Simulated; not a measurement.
# MgSiH (quartet): correlated methods under varied settings at angle Mg2–Si1–H3 = 137.6°

What do other methods and options give for MgSiH (quartet) at this geometry, and how long do they take?

Method: the settings change from run to run; program: unnamed code, Gaussian basis.

21 further runs of the same task are left out: 2 for a known fault of the program, 11 that didn't finish, 8 set aside as unsound or not needed. Runs told in other sessions of the task aren't counted.

## 1. What is computed

The geometry derives from a PBE0/def2-TZVP stationary point (not a proven minimum). One angle is set to the value named; bond lengths are kept.

3 atoms, charge 0, spin multiplicity 4.

Atoms are counted from 1 here; the program's logs count them from 0.

Bond lengths: Si1–Mg2 2.479 Å, Si1–H3 1.497 Å. Angles: Mg2–Si1–H3 137.6°.

## 2. MP2 on ROHF/6-31G

in.yaml reads:

```yaml
crystal:
  periodic: [false, false, false]
  atoms:
    - {symbol: Si, position_ang: [-0.418288, 0.000000, 1.025734]}
    - {symbol: Mg, position_ang: [0.478252, 0.000000, -1.285683]}
    - {symbol: H, position_ang: [0.122920, 0.000000, 2.421050]}
basis:
  gaussian: {orbitals: 6-31G}
magnetization: {spin_polarized: false, initial_magnetization: 3}
correlation: {method: mp2, electrons: valence}
```

Launch:

```
> dft run in.yaml --threads 1 --pin off --events-out ev --progress --plain --max-ram 2393MiB
```

What it wrote:

```text
Functional definition: HF
  name "HF"
  cite "Fock, Z. Phys. 61, 126 (1930) doi:10.1007/BF01340294"
  parent pbe
  exchange = exact_x
  correlation = 0
304 factors; integrals over basis functions are off by at most 2.0e-4 eV
mean field evaluation 1: about -13305.7147 eV, gradient 5.8e0 eV
mean field evaluation 2: about -13305.7346 eV, gradient 5.8e0 eV
mean field evaluation 4: about -13306.4788 eV, gradient 7.1e-1 eV
mean field evaluation 8: about -13306.4960 eV, gradient 2.5e-3 eV
mean field -13306.49603049 eV, -489.0047096536 hartree, gradient 2.2e-6 eV, S^2 3.750000; 0 other end points of the search recorded, 0 dependent functions left out
mean field evaluation 16: about -13306.3172 eV, gradient 2.5e0 eV
6 core orbitals not correlated: weight in the atoms' cores, before any rotation towards them, 1.000 or more for the frozen orbitals, at most 0.000 for the correlated occupied ones
reference -13306.49603049 eV, -489.0047096536 hartree; 9, 6 occupied and 13, 16 virtual orbitals, 304 factors
second order -1.10857960 eV of doubles, -0.05148620 eV of singles
Total energy: -13307.65609630 eV, -489.0473412856 hartree
```

Wall time 0.21 s (1 thread of Arm Neoverse V2, shared host).

## 3. CASCI(3,4)/cc-pVDZ

Changes to in.yaml since step 2:

```diff
@@ -7,4 +7,5 @@
 basis:
-  gaussian: {orbitals: 6-31G}
+  gaussian: {orbitals: cc-pVDZ}
 magnetization: {spin_polarized: false, initial_magnetization: 3}
-correlation: {method: mp2, electrons: valence}
+correlation: {active_space: {window: {electrons: 3, orbitals: 4}, fixed_orbitals: true}}
+output: {forces: true}
```

Same command.

What it wrote (excerpt; [...] marks lines left out):

```text
Functional definition: HF
  name "HF"
  cite "Fock, Z. Phys. 61, 126 (1930) doi:10.1007/BF01340294"
  parent pbe
[...]
392 factors; integrals over basis functions are off by at most 1.3e-3 eV
[...]
mean field -13307.80198453 eV, -489.0527025791 hartree, gradient 2.1e-6 eV, S^2 3.750000; 0 other end points of the search recorded, 0 dependent functions left out
reference -13307.80198453 eV, -489.0527025791 hartree; 15, 12 occupied and 26, 29 virtual orbitals, 392 factors
state -13307.80198453 eV, -489.0527025791 hartree
[...]
Total energy: -13307.80198453 eV, -489.0527025791 hartree
Atom 0 at    -0.418288     0.000000     1.025734 Å, force    -0.018742    -0.000000     0.429385 eV/Å
Atom 1 at     0.478252     0.000000    -1.285683 Å, force     0.113299    -0.000000    -0.454309 eV/Å
Atom 2 at     0.122920     0.000000     2.421050 Å, force    -0.094557     0.000000     0.024924 eV/Å
Dipole moment:     0.219482    -0.000000    -0.371072 e Å
```

Run time: 0.45 s. Hardware: 1 thread of Arm Neoverse V2, shared host.

From the report: 3 determinants; active occupations 1.00, 1.00, 1.00, 0.00. With so small a space the active step adds no correlation: the energy is the mean field's.

## 4. NEVPT4(SD)(7,7)/6-31G

in.yaml reads:

```yaml
crystal:
  periodic: [false, false, false]
  atoms:
    - {symbol: Si, position_ang: [-0.418288, 0.000000, 1.025734]}
    - {symbol: Mg, position_ang: [0.478252, 0.000000, -1.285683]}
    - {symbol: H, position_ang: [0.122920, 0.000000, 2.421050]}
basis:
  gaussian: {orbitals: 6-31G}
magnetization: {spin_polarized: false, initial_magnetization: 3}
correlation: {method: fic_nevpt4_sd, electrons: valence, active_space: {window: {electrons: 7, orbitals: 7}, states: [{multiplicity: 4, weights: [0.5, 0.5, 1]}, {multiplicity: 6, weights: [1]}]}}
```

The command is unchanged.

What it wrote (excerpt; [...] marks lines left out):

```text
Functional definition: HF
  name "HF"
  cite "Fock, Z. Phys. 61, 126 (1930) doi:10.1007/BF01340294"
  parent pbe
[...]
550 factors; integrals over basis functions are off by at most 2.5e-7 eV
[...]
mean field -13306.49613480 eV, -489.0047134870 hartree, gradient 2.5e-6 eV, S^2 3.750000; 0 other end points of the search recorded, 0 dependent functions left out
reference -13306.49613480 eV, -489.0047134870 hartree; 15, 12 occupied and 13, 16 virtual orbitals, 550 factors
state -13306.38221078 eV, -489.0005268562 hartree
state -13304.33480969 eV, -488.9252862542 hartree
state -13304.13707253 eV, -488.9180195476 hartree
state -13306.38221078 eV, -489.0005268562 hartree; corrected -13308.06876430 eV, -489.0625065550 hartree
state -13304.33480969 eV, -488.9252862542 hartree; corrected -13305.66815440 eV, -488.9742857683 hartree
state -13304.13707253 eV, -488.9180195476 hartree; corrected -13305.39121464 eV, -488.9641084200 hartree
state -13301.94837927 eV, -488.8375865537 hartree
state -13301.94837927 eV, -488.8375865537 hartree; corrected -13303.08712618 eV, -488.8794347308 hartree
Total energy: -13305.11560006 eV, -488.9539797708 hartree
```

Wall time 2.4 s (1 thread of Arm Neoverse V2, shared host).

From the report: 220 determinants; active occupations (of the averaged states) 2.00, 1.62, 1.00, 1.00, 0.54, 0.51, 0.34.

## 5. MRCISD+Q(7,7)/6-31G*

in.yaml reads:

```yaml
crystal:
  periodic: [false, false, false]
  atoms:
    - {symbol: Si, position_ang: [-0.418288, 0.000000, 1.025734]}
    - {symbol: Mg, position_ang: [0.478252, 0.000000, -1.285683]}
    - {symbol: H, position_ang: [0.122920, 0.000000, 2.421050]}
basis:
  gaussian: {orbitals: "6-31G*"}
magnetization: {spin_polarized: false, initial_magnetization: 3}
correlation: {method: fic_mrcisd_q, electrons: outside_noble_gas, active_space: {window: {electrons: 7, orbitals: 7}}}
```

Same command.

What it wrote (excerpt; [...] marks lines left out):

```text
Functional definition: HF
  name "HF"
  cite "Fock, Z. Phys. 61, 126 (1930) doi:10.1007/BF01340294"
  parent pbe
[...]
334 factors; integrals over basis functions are off by at most 8.7e-4 eV
[...]
mean field -13306.98170911 eV, -489.0225580135 hartree, gradient 2.1e-6 eV, S^2 3.750000; 0 other end points of the search recorded, 0 dependent functions left out
reference -13306.98170911 eV, -489.0225580135 hartree; 15, 12 occupied and 25, 28 virtual orbitals, 334 factors
state -13307.75348300 eV, -489.0509201810 hartree
contracted CI cycle   1: correlation 0.00000000 eV, 0.0000000000 hartree, residual 8.27e0 eV
contracted CI cycle   2: correlation -1.68186129 eV, -0.0618072623 hartree, residual 1.79e0 eV
contracted CI cycle   3: correlation -1.76469799 eV, -0.0648514551 hartree, residual 4.64e-1 eV
contracted CI cycle   4: correlation -1.77193579 eV, -0.0651174392 hartree, residual 1.77e-1 eV
contracted CI cycle   5: correlation -1.77290361 eV, -0.0651530058 hartree, residual 7.12e-2 eV
contracted CI cycle   6: correlation -1.77302887 eV, -0.0651576091 hartree, residual 2.67e-2 eV
contracted CI cycle   7: correlation -1.77304554 eV, -0.0651582217 hartree, residual 9.25e-3 eV
contracted CI cycle   8: correlation -1.77304777 eV, -0.0651583036 hartree, residual 3.31e-3 eV
contracted CI cycle   9: correlation -1.77304808 eV, -0.0651583150 hartree, residual 1.29e-3 eV
state -13307.75348300 eV, -489.0509201810 hartree; corrected -13309.63010114 eV, -489.1198846255 hartree
Total energy: -13309.63010114 eV, -489.1198846255 hartree
```

Run time: 3.2 s. Hardware: 1 thread of Arm Neoverse V2, shared host.

From the report: 261 determinants; active occupations 1.98, 1.97, 1.00, 1.00, 1.00, 0.04, 0.01.

## 6. NEVPT2(7,8)/6-31G

in.yaml reads:

```yaml
crystal:
  periodic: [false, false, false]
  atoms:
    - {symbol: Si, position_ang: [-0.418288, 0.000000, 1.025734]}
    - {symbol: Mg, position_ang: [0.478252, 0.000000, -1.285683]}
    - {symbol: H, position_ang: [0.122920, 0.000000, 2.421050]}
basis:
  gaussian: {orbitals: 6-31G}
magnetization: {spin_polarized: false, initial_magnetization: 3}
correlation: {method: sc_nevpt2, electrons: valence, active_space: {window: {electrons: 7, orbitals: 8}}}
```

Same command.

What it wrote:

```text
Functional definition: HF
  name "HF"
  cite "Fock, Z. Phys. 61, 126 (1930) doi:10.1007/BF01340294"
  parent pbe
  exchange = exact_x
  correlation = 0
304 factors; integrals over basis functions are off by at most 2.0e-4 eV
mean field evaluation 1: about -13305.7147 eV, gradient 5.8e0 eV
mean field evaluation 2: about -13305.7346 eV, gradient 5.8e0 eV
mean field evaluation 4: about -13306.4788 eV, gradient 7.1e-1 eV
mean field evaluation 8: about -13306.4960 eV, gradient 2.5e-3 eV
mean field -13306.49603049 eV, -489.0047096536 hartree, gradient 2.2e-6 eV, S^2 3.750000; 0 other end points of the search recorded, 0 dependent functions left out
reference -13306.49603049 eV, -489.0047096536 hartree; 15, 12 occupied and 13, 16 virtual orbitals, 304 factors
state -13307.41989623 eV, -489.0386610933 hartree
state -13307.41989623 eV, -489.0386610933 hartree; corrected -13307.94699588 eV, -489.0580316481 hartree
Total energy: -13307.94699588 eV, -489.0580316481 hartree
```

Wall time 3.2 s (1 thread of Arm Neoverse V2, shared host).

From the report: 792 determinants; active occupations 1.98, 1.96, 1.00, 1.00, 0.99, 0.04, 0.02, 0.02.

## 7. BCCD(T) on UHF/def2-SVPD

in.yaml reads:

```yaml
crystal:
  periodic: [false, false, false]
  atoms:
    - {symbol: Si, position_ang: [-0.418288, 0.000000, 1.025734]}
    - {symbol: Mg, position_ang: [0.478252, 0.000000, -1.285683]}
    - {symbol: H, position_ang: [0.122920, 0.000000, 2.421050]}
basis:
  gaussian: {orbitals: def2-SVPD}
magnetization: {spin_polarized: true, initial_magnetization: 3}
correlation: {method: bccd_t, electrons: valence}
output: {forces: true}
```

The command is unchanged.

What it wrote (excerpt; [...] marks lines left out):

```text
Functional definition: HF
  name "HF"
  cite "Fock, Z. Phys. 61, 126 (1930) doi:10.1007/BF01340294"
  parent pbe
[...]
465 factors; integrals over basis functions are off by at most 1.1e-3 eV
[...]
mean field -13303.45403510 eV, -488.8929183851 hartree, gradient 3.4e-6 eV, S^2 3.783651; 2 other end points of the search recorded, 0 dependent functions left out
determinant -13303.45403510 eV, -488.8929183851 hartree, with singles and doubles -13306.52550400 eV, -489.0057927852 hartree
determinant -13301.09698348 eV, -488.8062983356 hartree, with singles and doubles -13304.20886126 eV, -488.9206577347 hartree
determinant -13300.67219012 eV, -488.7906874674 hartree, with singles and doubles -13303.64234231 eV, -488.8998385473 hartree
6 core orbitals not correlated: weight in the atoms' cores, before any rotation towards them, 1.000 or more for the frozen orbitals, at most 0.000 for the correlated occupied ones
reference -13303.45403510 eV, -488.8929183851 hartree; 9, 6 occupied and 38, 41 virtual orbitals, 465 factors
second order -2.41984067 eV of doubles, -0.00000000 eV of singles
cycle   1  -3.06363335 eV  change   -1.3e-1 eV  update   1.9e-2
[...]
cycle  13  -3.06875179 eV  change    8.4e-8 eV  update   6.3e-7
perturbative correction -0.11113755 eV, -0.0040842298 hartree
[...]
Total energy: -13306.63392445 eV, -489.0097771630 hartree
Atom 0 at    -0.418288     0.000000     1.025734 Å, force     0.020330     0.000000     0.329070 eV/Å
Atom 1 at     0.478252     0.000000    -1.285683 Å, force     0.087190     0.000000    -0.488169 eV/Å
Atom 2 at     0.122920     0.000000     2.421050 Å, force    -0.107520    -0.000000     0.159099 eV/Å
Dipole moment:     0.204462    -0.000000    -0.326853 e Å
```

Run time: 12 s. Hardware: 1 thread of Arm Neoverse V2, shared host; peak memory 0.27 GiB.

From the report: ⟨S²⟩ of the determinant 3.784 (pure quartet: 3.75); correlation -3.1799 eV; largest double amplitude 0.03.

## 8. The runs in one table

| level | correlated | functions | energy (eV) | time |
| --- | --- | --- | --- | --- |
| MP2 on ROHF/6-31G | valence | 28 | -13307.6561 | 0.21 s |
| CASCI(3,4)/cc-pVDZ |  | 41 | -13307.8020 | 0.45 s |
| NEVPT4(SD)(7,7)/6-31G (mean of several states) | valence | 28 | -13305.1156 | 2.4 s |
| MRCISD+Q(7,7)/6-31G* | outside noble gas | 40 | -13309.6301 | 3.2 s |
| NEVPT2(7,8)/6-31G | valence | 28 | -13307.9470 | 3.2 s |
| BCCD(T) on UHF/def2-SVPD | valence | 53 | -13306.6339 | 12 s |

## 9. Results

| quantity | value |
| --- | --- |
| runs | 6 |
| quickest | MP2 on ROHF/6-31G, 0.21 s |
| slowest | BCCD(T) on UHF/def2-SVPD, 12 s |

In words: Total energies in different bases, with other cores or another treatment of relativity can't be set against each other. BCCD(T) on UHF/def2-SVPD took 57 times as long as MP2 on ROHF/6-31G; the jobs differ in more than the method.
